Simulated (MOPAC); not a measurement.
MOPAC input (PM3):

```
PM3 FORCE THERMO(298,298) PRECISE LET GEO-OK AUX(PRECISION=9) THREADS=1
C3H8O

O     0.03359278 1   -0.69768896 1    0.00468819 1
C     0.00597400 1    0.72513916 1   -0.00540802 1
C     1.32880212 1   -1.23474114 1   -0.00630400 1
C    -1.45042747 1    1.14717646 1    0.00839298 1
H     0.54750698 1    1.11857105 1    0.87717647 1
H     0.52680267 1    1.10546815 1   -0.90601848 1
H     1.15366206 1   -2.31324330 1    0.00370281 1
H     1.88508699 1   -0.95329395 1   -0.90876952 1
H     1.90578138 1   -0.94006594 1    0.87878085 1
H    -1.99537341 1    0.76896058 1   -0.86645604 1
H    -1.97486095 1    0.78201550 1    0.90113529 1
H    -1.52937919 1    2.24154013 1    0.00121671 1
```

Output:

```
 *******************************************************************************
 **                                                                           **
 **                              MOPAC v23.2.5                                **
 **                                                                           **
 *******************************************************************************
 ** MOPAC's Digital Object Identifier: https://doi.org/10.5281/zenodo.6511958 **
 **                                                                           **
 ** Please cite the open-source release paper for use of this MOPAC version:  **
 ** J. E. Moussa and J. J. P. Stewart (2026)                                  **
 ** MOPAC: An open-source semiempirical molecular orbital program             **
 ** J. Open Source Softw., 11(119), 8025, https://doi.org/10.21105/joss.08025 **
 *******************************************************************************

                              PM3 CALCULATION RESULTS

 *******************************************************************************
 *  PM3        - The PM3 Hamiltonian to be used
 *  GEO-OK     - OVERRIDE INTERATOMIC DISTANCE AND OTHER SAFETY CHECKS
 *  LET        - OVERRIDE SOME SAFETY CHECKS
 *  PRECISE    - TIGHTER CRITERIA TO BE USED
 *  FORCE      - FORCE CALCULATION SPECIFIED
 *  AUX        - OUTPUT AUXILIARY INFORMATION
 *  THERMO     - THERMODYNAMIC QUANTITIES TO BE CALCULATED
 *******************************************************************************
PM3 FORCE THERMO(298,298) PRECISE LET GEO-OK AUX(PRECISION=9) THREADS=1
 C3H8O

   ATOM   CHEMICAL          X               Y               Z
  NUMBER   SYMBOL      (ANGSTROMS)     (ANGSTROMS)     (ANGSTROMS)

     1       O          0.03359278  *  -0.69768896  *   0.00468819  *
     2       C          0.00597400  *   0.72513916  *  -0.00540802  *
     3       C          1.32880212  *  -1.23474114  *  -0.00630400  *
     4       C         -1.45042747  *   1.14717646  *   0.00839298  *
     5       H          0.54750698  *   1.11857105  *   0.87717647  *
     6       H          0.52680267  *   1.10546815  *  -0.90601848  *
     7       H          1.15366206  *  -2.31324330  *   0.00370281  *
     8       H          1.88508699  *  -0.95329395  *  -0.90876952  *
     9       H          1.90578138  *  -0.94006594  *   0.87878085  *
    10       H         -1.99537341  *   0.76896058  *  -0.86645604  *
    11       H         -1.97486095  *   0.78201550  *   0.90113529  *
    12       H         -1.52937919  *   2.24154013  *   0.00121671  *

          CARTESIAN COORDINATES

    NO.       ATOM           X           Y           Z

     1         O          0.0336     -0.6977      0.0047
     2         C          0.0060      0.7251     -0.0054
     3         C          1.3288     -1.2347     -0.0063
     4         C         -1.4504      1.1472      0.0084
     5         H          0.5475      1.1186      0.8772
     6         H          0.5268      1.1055     -0.9060
     7         H          1.1537     -2.3132      0.0037
     8         H          1.8851     -0.9533     -0.9088
     9         H          1.9058     -0.9401      0.8788
    10         H         -1.9954      0.7690     -0.8665
    11         H         -1.9749      0.7820      0.9011
    12         H         -1.5294      2.2415      0.0012

[...]
 FREQUENCY          3072.08         C  3 -- H  9         +41.8% ( 65.5%)     94.4%
 TRANSITION DIPOLE   0.1108         C  3 -- H  8         +41.8% ( 65.5%)     94.4%
 TRAVEL (Ang.)       0.2318         C  3 -- H  7         +15.4% ( 39.7%)     93.9%
 REDUCED MASS        0.4086         O  1 -- C  3          +1.0% (  9.9%)     15.1%
 EFFECTIVE MASS      1.4215
 FORCE CONSTANT      2.2719

 VIBRATION         27   12A"          ATOM PAIR      ENERGY CONTRIBUTION    RADIAL
 FREQUENCY          3085.96         C  4 -- H 10         +49.0% ( 72.2%)     97.0%
 TRANSITION DIPOLE   0.0662         C  4 -- H 11         +49.0% ( 72.2%)     97.1%
 TRAVEL (Ang.)       0.2075         C  2 -- C  4          +1.0% ( 10.2%)      0.0%
 REDUCED MASS        0.5075         C  4 -- H 12          +0.9% ( 10.0%)      0.0%
 EFFECTIVE MASS      1.5008
 FORCE CONSTANT      2.8472

 VIBRATION         28   16A'          ATOM PAIR      ENERGY CONTRIBUTION    RADIAL
 FREQUENCY          3089.44         C  4 -- H 12         +65.9% ( 83.7%)     98.9%
 TRANSITION DIPOLE   0.0439         C  4 -- H 11         +16.5% ( 41.9%)     84.3%
 TRAVEL (Ang.)       0.2054         C  4 -- H 10         +16.5% ( 41.9%)     84.3%
 REDUCED MASS        0.5174         C  2 -- C  4          +1.0% ( 10.4%)      0.0%
 EFFECTIVE MASS      1.5074
 FORCE CONSTANT      2.9094

 VIBRATION         29   17A'          ATOM PAIR      ENERGY CONTRIBUTION    RADIAL
 FREQUENCY          3144.33         C  3 -- H  7         +86.7% ( 91.9%)     99.9%
 TRANSITION DIPOLE   0.0756         C  3 -- H  8          +6.4% ( 24.9%)     63.5%
 TRAVEL (Ang.)       0.1748         C  3 -- H  9          +6.4% ( 24.9%)     63.5%
 REDUCED MASS        0.7019         O  1 -- C  3          +0.5% (  7.2%)     22.4%
 EFFECTIVE MASS      1.2398
 FORCE CONSTANT      4.0889

 VIBRATION         30   18A'          ATOM PAIR      ENERGY CONTRIBUTION    RADIAL
 FREQUENCY          3184.93         C  4 -- H 11         +33.8% ( 55.9%)     97.1%
 TRANSITION DIPOLE   0.0680         C  4 -- H 10         +33.8% ( 55.9%)     97.1%
 TRAVEL (Ang.)       0.2544         C  4 -- H 12         +32.2% ( 54.6%)     96.9%
 REDUCED MASS        0.3272         C  2 -- C  4          +0.3% (  5.0%)    100.0%
 EFFECTIVE MASS      1.1353
 FORCE CONSTANT      1.9556

      SYMMETRY NUMBER FOR POINT-GROUP Cs  =  1

          SYSTEM IS A GROUND STATE

 C3H8O

          MOLECULE IS NOT LINEAR

          THERE ARE 30 GENUINE VIBRATIONS IN THIS SYSTEM
          THIS THERMODYNAMICS CALCULATION IS LIMITED TO
          MOLECULES WHICH HAVE NO INTERNAL ROTATIONS

                    CALCULATED THERMODYNAMIC PROPERTIES
                                          *
   TEMP. (K)   PARTITION FUNCTION   H.O.F.    ENTHALPY  HEAT CAPACITY ENTROPY
                                   KCAL/MOL   CAL/MOLE    CAL/K/MOL  CAL/K/MOL

 298.00  VIB.     0.1507D+02                  1848.4136    12.4840    11.5935
         ROT.     0.4089D+05                   888.2803     2.9808    24.0823
         INT.     0.6163D+06                  2736.6939    15.4648    35.6759
         TRA.     0.4504D+27                  1480.4672     4.9680    38.1978
         TOT.                      -52.984    4217.1611    20.4328    73.8737

   *: NOTE: HEATS OF FORMATION ARE RELATIVE TO THE
            ELEMENTS IN THEIR STANDARD STATE AT 298K
              (=  Standard Enthalpy of Formation).

            Hvib:  Zero-point energy is not included.
                   frequencies of less than zero cm-1 are not included.
            Hrot = (3/2)RT
            Htra = (3/2)RT + pV = (5/2)RT

            Heat capacity is Cp, not Cv

          For more information, see: HTTP://OpenMOPAC.net/Manual/thermochemistry.html

           FORCE CONSTANT IN CARTESIAN COORDINATES (Millidynes/A)

    ATOM   CHEMICAL       X               Y               Z
   NUMBER   SYMBOL  FORCE CONSTANT  FORCE CONSTANT  FORCE CONSTANT

      1       O        7.088368        6.833274        0.831956
      2       C        8.398681        8.851461        8.037152
      3       C        8.979728        8.974386        8.041480
      4       C        8.496530        8.190453        8.202931
      5       H        1.111891        1.636508        3.459140
      6       H        1.111848        1.636189        3.459502
      7       H        5.280108        0.870291        0.625076
      8       H        0.988690        1.793963        3.735092
      9       H        0.988731        1.794329        3.734684
     10       H        1.215774        1.794451        3.794234
     11       H        1.215722        1.794090        3.794647
     12       H        5.396940        0.715800        0.657543

 **********************
 *                    *
 * JOB ENDED NORMALLY *
 *                    *
 **********************

 == MOPAC DONE ==
```
